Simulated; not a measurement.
B20 (FeSi-type) RuSi was calculated with PBE (PAW).

Numerical settings: plane-wave cutoff 520 eV, 8×8×8 k mesh, Fermi–Dirac smearing 0.01 eV, no spin polarisation, scalar-relativistic PAW data made under PBE.

Cell (measured lattice):

```yaml
crystal:
  lattice:
    - [4.70590, 0.00000, 0.00000]
    - [0.00000, 4.70590, 0.00000]
    - [0.00000, 0.00000, 4.70590]
  atoms:
    - { symbol: Si, position: [0.16212, 0.33788, 0.66212] }
    - { symbol: Si, position: [0.66212, 0.16212, 0.33788] }
    - { symbol: Si, position: [0.83788, 0.83788, 0.83788] }
    - { symbol: Si, position: [0.33788, 0.66212, 0.16212] }
    - { symbol: Ru, position: [0.86987, 0.63013, 0.36987] }
    - { symbol: Ru, position: [0.36987, 0.86987, 0.63013] }
    - { symbol: Ru, position: [0.13013, 0.13013, 0.13013] }
    - { symbol: Ru, position: [0.63013, 0.36987, 0.86987] }
```

Estimate the band gap, smallest direct gap on the k points sampled and direct gap at Γ that the calculation returns.


* **band gap**: 0.23 eV
* **smallest direct gap on the k points sampled**: 0.34 eV
* **direct gap at Γ**: 1.35 eV

Measured, for comparison: band gap 0.28 ± 0.03 eV (temperature not stated, no zero-point or thermal correction, resistivity; middle of the range; as tabulated in Tomczak (2018), arXiv:1802.07220).

Note: cell and atoms aren't relaxed at this level (largest force component 0.03 eV/Å, pressure 4.4 GPa).

Spin–orbit coupling is not included.

The computed numbers hold no vibrational or temperature effects.

The result took about 90 core-seconds (a rough figure).
